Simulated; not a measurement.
# SiH₅ (doublet): trial inputs and their diagnosis at distance H1–H2 along a hydrogen transfer = 0.840 Å

3 inputs are run for SiH₅ (doublet) as typed; the log has to tell whether the result can be used and what must change.

The runs use an electronic-structure code, Gaussian basis; the settings change from run to run.

9 further runs of the same task are left out: 2 for a mislabelled method, 6 that didn't finish, 1 set aside as unsound or not needed.

### Step 1. The system

The geometry derives from fragments relaxed apart (PBE0/def2-TZVP) and kept rigid, so it is no stationary point. A hydrogen atom is moved between rigid fragments.

6 atoms, charge 0, spin multiplicity 2.

Atoms are counted from 1 here; the program's logs count them from 0.

Bond lengths: H1–H2 0.840 Å, H2–Si3 1.678 Å, Si3–H4 1.486 Å, Si3–H5 1.486 Å, Si3–H6 1.486 Å. Angles: H1–H2–Si3 180.0°, H2–Si3–H4 107.6°, H2–Si3–H5 107.6°, H2–Si3–H6 107.6°, H4–Si3–H5 111.3°, H4–Si3–H6 111.3°, H5–Si3–H6 111.3°.

### Step 2. Input 1

File in.yaml:

```yaml
crystal:
  periodic: [false, false, false]
  atoms:
    - {symbol: H, position_ang: [-2.431399, 0.000000, -0.000001]}
    - {symbol: H, position_ang: [-1.591399, 0.000000, -0.000001]}
    - {symbol: Si, position_ang: [0.086601, 0.000000, 0.000000]}
    - {symbol: H, position_ang: [0.536575, -1.416253, 0.000001]}
    - {symbol: H, position_ang: [0.536575, 0.708126, -1.226511]}
    - {symbol: H, position_ang: [0.536574, 0.708127, 1.226511]}
basis:
  gaussian: {orbitals: x2c-TZVPPall}
magnetization: {spin_polarized: false, initial_magnetization: 1}
correlation: {active_space: {ras: {orbitals: [4, 1, 102], electrons: 9, max_holes: 2, max_particles: 2}, fixed_orbitals: true}}
accuracy: high
scf: {lower_state_search: off}
```

Started as:

```sh
> dft run in.yaml --threads 1 --pin off --events-out ev --progress --plain --max-ram 2393MiB
```

The program printed:

```text
Functional definition: HF
  name "HF"
  cite "Fock, Z. Phys. 61, 126 (1930) doi:10.1007/BF01340294"
  parent pbe
  exchange = exact_x
  correlation = 0
these checks for a lower state are left out or cut short: stability, starts, cluster_reference, orbital_swaps, neighbouring_geometries, increment
1833 factors; integrals over basis functions are off by at most 3.5e-9 eV
mean field evaluation 1: about -7953.8393 eV, gradient 1.0e1 eV
mean field evaluation 2: about -7953.8407 eV, gradient 1.0e1 eV
mean field evaluation 4: about -7954.5977 eV, gradient 5.7e-1 eV
mean field evaluation 8: about -7954.6006 eV, gradient 5.0e-2 eV
mean field evaluation 16: about -7954.6006 eV, gradient 6.0e-8 eV
mean field -7954.60064279 eV, -292.3261818007 hartree, gradient 6.0e-8 eV, S^2 0.750000; 0 other end points of the search recorded, 0 dependent functions left out
reference -7954.60064279 eV, -292.3261818007 hartree; 10, 9 occupied and 102, 103 virtual orbitals, 1833 factors
Error: with vectors over 222489 determinants and the model space of their search the run needs 2.45 GiB of the host's memory, and 2.33 GiB are given
refused for memory
```

Wall time 4.5 s (1 thread of Intel Xeon Platinum 8488C, shared host); peak memory 0.62 GiB.

Diagnosis: The program refused it for memory. The method needs more than --max-ram allows. Cure: a smaller space or basis, or more memory.

### Step 3. Input 2

File in.yaml:

```yaml
crystal:
  periodic: [false, false, false]
  atoms:
    - {symbol: H, position_ang: [-2.431399, 0.000000, -0.000001]}
    - {symbol: H, position_ang: [-1.591399, 0.000000, -0.000001]}
    - {symbol: Si, position_ang: [0.086601, 0.000000, 0.000000]}
    - {symbol: H, position_ang: [0.536575, -1.416253, 0.000001]}
    - {symbol: H, position_ang: [0.536575, 0.708126, -1.226511]}
    - {symbol: H, position_ang: [0.536574, 0.708127, 1.226511]}
basis:
  gaussian: {orbitals: 6-31G, fitting: {mean_field: def2-universal-jkfit}}
magnetization: {spin_polarized: false, initial_magnetization: 2}
correlation: {method: ccsdt, electrons: all, diis_vectors: 12}
```

Same command.

The program printed:

```text
Error: a molecule whose nuclei and cores have a total charge of 19 cannot have a net charge of 0 together with 2 unpaired electrons
```

It took 0.03 s on 1 thread of Intel Xeon Platinum 8488C, shared host.

Diagnosis: The run was refused. The number of unpaired electrons doesn't fit the electron count. Fix: make charge and initial_magnetization agree.

### Step 4. Input 3

File in.yaml:

```yaml
crystal:
  periodic: [false, false, false]
  atoms:
    - {symbol: H, position_ang: [-2.431399, 0.000000, -0.000001]}
    - {symbol: H, position_ang: [-1.591399, 0.000000, -0.000001]}
    - {symbol: Si, position_ang: [0.086601, 0.000000, 0.000000]}
    - {symbol: H, position_ang: [0.536575, -1.416253, 0.000001]}
    - {symbol: H, position_ang: [0.536575, 0.708126, -1.226511]}
    - {symbol: H, position_ang: [0.536574, 0.708127, 1.226511]}
basis:
  gaussian: {orbitals: def2-mTZVP}
magnetization: {spin_polarized: false, initial_magnetization: 1}
correlation: {active_space: {window: {electrons: 3, orbitals: 3}, states: [{multiplicity: 2, irrep: E1u, weights: [1]}]}}
scf: {lower_state_search: light}
```

The command is unchanged.

The program printed:

```text
Functional definition: HF
  name "HF"
  cite "Fock, Z. Phys. 61, 126 (1930) doi:10.1007/BF01340294"
  parent pbe
  exchange = exact_x
  correlation = 0
the irreps are read with x along [0.000, 1.000, -0.000], y along [-1.000, 0.000, -0.000] and z along [-0.000, 0.000, 1.000] of the geometry given
635 factors; integrals over basis functions are off by at most 2.0e-7 eV
mean field evaluation 1: about -7937.0394 eV, gradient 9.8e0 eV
mean field evaluation 2: about -7937.0388 eV, gradient 9.8e0 eV
mean field evaluation 4: about -7937.7456 eV, gradient 4.3e-1 eV
mean field evaluation 8: about -7937.7477 eV, gradient 7.5e-4 eV
mean field -7937.74770173 eV, -291.7068476399 hartree, gradient 2.7e-6 eV, S^2 0.750000; 0 other end points of the search recorded, 0 dependent functions left out
reference -7937.74770173 eV, -291.7068476399 hartree; 10, 9 occupied and 27, 28 virtual orbitals, 635 factors
Error: the irrep E1u is not accepted for these orbitals, which take A', A'', or 1 to 2
```

Run time: 0.21 s. Hardware: 1 thread of Intel Xeon Platinum 8488C, shared host.

**Diagnosis.** The run stopped with an error. The symmetry label isn't in the molecule's group. Cure: name an irrep that the log lists.

### Step 5. Summary

```tsv
input	level	ended	cause	time
1	CISD/x2c-TZVPPall	out of memory	the method needs more than --max-ram allows	4.5 s
2	CCSDT on ROHF/6-31G	refused	the number of unpaired electrons doesn't fit the electron count	0.03 s
3	CASSCF(3,3)/def2-mTZVP	stopped by an error	the symmetry label isn't in the molecule's group	0.21 s
```

1 out of memory, 1 refused, 1 stopped by an error.
